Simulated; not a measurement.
CoSi in space group P2_13 (No. 198; Co on 4a, Si on 4a), plane-wave PAW PBEsol, all energies at zero smearing, with the estimated change up to a 700 eV cutoff added, with one set of potentials and settings (totals compare only within such a set). Cell of 8 atoms (4 Co, 4 Si): -22863.788 eV.

```
element                                reference phase  E (eV/atom)
-------  ---------------------------------------------  -----------
Co       P6_3/mmc, 2 atoms in the cell, spin-polarised   -5092.9959
Si                          Fd-3m, 2 atoms in the cell    -621.4920
```

Formation energy per atom, worked out: (-22863.788 − 4×(-5092.9959) − 4×(-621.4920))/8 = -0.730 eV/atom (-70 kJ per mol of atoms), at 0 K, without zero-point energy or fitted corrections.

Measured, for comparison: ΔH_f (eV/atom) -0.51 [room temperature; 298 K; as given in Amanda Wang, Ryan Kingsbury, Matthew McDermott et al., Scientific Reports (2021), doi:10.1038/s41598-021-94550-5] against -0.73. The calculation is for a static lattice.

The PBEsol relaxation kept the symmetry of its start; of distortions, only those at the zone centre were tested. No spin polarisation was allowed. The references are the lowest solids computed at this level, not always the standard phases.

Potentials: the later of the program's two PAW sets.
